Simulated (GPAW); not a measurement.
**Two attempts at CO (SMILES [C-]#[O+])**

Wanted: the charge distribution of CO, PBE/dzp (scalar-relativistic datasets).

The results are computed with GPAW 26.7.0.

6 further runs of the same task are left out: 3 that didn't finish, 3 set aside as unsound or not needed.

**The experiment to reproduce.**

NIST CCCBDB quotes, for the gas: dipole moment 0.11 D.

How close the calculation comes is told below.

### 1 The system as given

CO has 2 atoms, charge 0, and is taken as a singlet. SMILES: `[C-]#[O+]`. Geometry: relaxed at PBE0-D4/def2-TZVP.

Bond lengths: C1–O2 1.123 Å.

### 2 First attempt

Input file molecule.xyz:

```xyz
2

C      0.479900    -0.155100     0.247200
O     -0.479900     0.155100    -0.247200
```

Input file calc.py:

```python
import numpy as np
from ase.io import read
from ase.units import Debye
from gpaw import GPAW

molecule = read("molecule.xyz")
molecule.center(vacuum=4.5)

calculator = GPAW(mode="lcao",
                  basis="dzp",
                  h=0.2,
                  xc="PBE",
                  nbands=3,
                  maxiter=74,
                  symmetry="off",
                  txt="-")
molecule.calc = calculator

energy = molecule.get_potential_energy()
print(f"Energy: {energy:.5f} eV")
forces = molecule.get_forces()
print("Forces (eV/Ang)")
for symbol, f in zip(molecule.symbols, forces):
    print(f'{symbol:2} {f[0]:9.4f} {f[1]:9.4f} {f[2]:9.4f}')
dipole = molecule.get_dipole_moment() / Debye
print(f"Dipole: {np.linalg.norm(dipole):.3f} D")
homo, lumo = calculator.get_homo_lumo()
print(f"HOMO: {homo:.3f} eV")
print(f"LUMO = {lumo:.3f} eV")
print(f"Gap                     {lumo - homo:.3f} eV")
```

Launch:

```sh
$ python3 calc.py
```

What it wrote:

```text
__  _  _
 | _ |_)|_||  |
 |__||  | ||/\| - 26.7.0

units:  Angstrom and eV
cores:  1
OpenMP: False

Versions:
  Python: 3.12.14
  ASE:    3.29.0
  Numpy:  2.5.5
  Scipy:  1.18.1
  Libxc:  7.0.0

        _gpaw.cpython-312-aarch64-linux-gnu.so

Input parameters:
  mode=LCAO(),
  basis={'default': 'dzp'},
  h=0.2,
  maxiter=74,
  nbands=3,
  symmetry=Symmetry(point_group=False, time_reversal=False),
  xc=XC(name='PBE')
ValueError: Too few bands!  Electrons: 10.0, bands: 3
```

Run time: 0.79 s. Hardware: 1 thread of Arm Neoverse V1, shared host; peak memory 0.099 GiB.

### 3 What went wrong

The program refused the input.

The telling line is `ValueError: Too few bands!  Electrons: 10.0, bands: 3`. The cause is that too few bands are asked for. Among its listed settings the sound run differs in this, and the input shows the rest: symmetry on in place of off.

### 4 The mended input

Input file run.xyz:

```xyz
2

C      0.479900    -0.155100     0.247200
O     -0.479900     0.155100    -0.247200
```

Input file run_sp.py:

```python
import numpy as np
from ase.io import read
from ase.units import Debye
from gpaw import GPAW

system = read("run.xyz")
system.center(vacuum=4.5)

calc = GPAW(mode="lcao", maxiter=100, xc="PBE", h=0.2, basis="dzp", txt="-")
system.calc = calc

energy = system.get_potential_energy()
print(f"Energy = {energy:.5f} eV")
forces = system.get_forces()
print("Forces (eV/Ang)")
for symbol, f in zip(system.symbols, forces):
    print(f'{symbol:2} {f[0]:9.4f} {f[1]:9.4f} {f[2]:9.4f}')
dipole = system.get_dipole_moment() / Debye
print(f"Dipole                  {np.linalg.norm(dipole):.3f} D")
homo, lumo = calc.get_homo_lumo()
print(f"HOMO = {homo:.3f} eV")
print(f"LUMO: {lumo:.3f} eV")
print(f"Gap                     {lumo - homo:.3f} eV")
```

Launch:

```sh
$ OMP_NUM_THREADS=1 python run_sp.py
```

What it wrote:

```text
[...]
Number of symmetries: 1
[...]
  Number of IBZ points: 1
[...]
basis functions: 26
Spin-components: 1 (collinear spins)
Bands:           8
[...]
  Valence electrons: 10.0
[...]
  Grid points: [48 48 48]
  Charge: 0.0  # |e|
[...]
    cutoffs:
[...]
occupation numbers:
  # Zero width
[...]
xc functional:
  name: PBE with 2 nearest neighbor stencil
[...]
|iter     |     time |      energy | eigst |  dens |
[...]
|iter:   1| 00:00:02 |  -13.795528 |      c|       |
[...]
|iter:   9| 00:00:04 |  -13.531953c|      c| -4.71c|
Converged in 9 steps
[...]
Energy contributions relative to reference atoms: (reference = -3068.480417)
Energy contributions:
  Kinetic:          15.000372
  Coulomb:         -16.930346
  Zero:              0.440701
  External:          0.000000
  Xc:              -12.042679
  Entropy:           0.000000
  Spinorbit:         0.000000
  ----------------------------
  Free energy:     -13.531953
  Extrapolated:    -13.531953
dipole moment: (-0.073092, 0.023606, -0.037666)  # |e|*Ang
Fermi level: -4.871
Eigenvalues  # (at kpt = [0.000, 0.000, 0.000])
| band index |      eig [eV] | occ [0-2] |
|------------|---------------|-----------|
|          0 |       -29.232 |     2.000 |
|          1 |       -13.761 |     2.000 |
|          2 |       -11.524 |     2.000 |
|          3 |       -11.522 |     2.000 |
|          4 |        -8.378 |     2.000 |
|          5 |        -1.365 |     0.000 |
|          6 |        -1.363 |     0.000 |
|          7 |         7.483 |     0.000 |
Gap: 7.013 eV
Transition (v -> c):
[...]
Forces (eV/Ang)
C     3.5556   -1.1611    1.8458
O    -3.5169    1.2299   -1.7765
Dipole                  0.411 D
HOMO = -8.378 eV
LUMO: -1.365 eV
Gap                     7.013 eV
```

Run time: 4.3 s. Hardware: 1 thread of Arm Neoverse V1, shared host; peak memory 0.32 GiB.

### 5 Summary of results

Level: PBE/dzp (scalar-relativistic datasets).

```
                                              quantity        value
energy as printed (from the program's reference atoms)  -13.5320 eV
                                         dipole moment       0.41 D
                                           HOMO energy     -8.38 eV
                                           LUMO energy     -1.37 eV
                                         HOMO–LUMO gap      7.01 eV
```

The measured dipole moment is 0.11 D (NIST CCCBDB); the computed value is 0.30 D (274 %) too high.
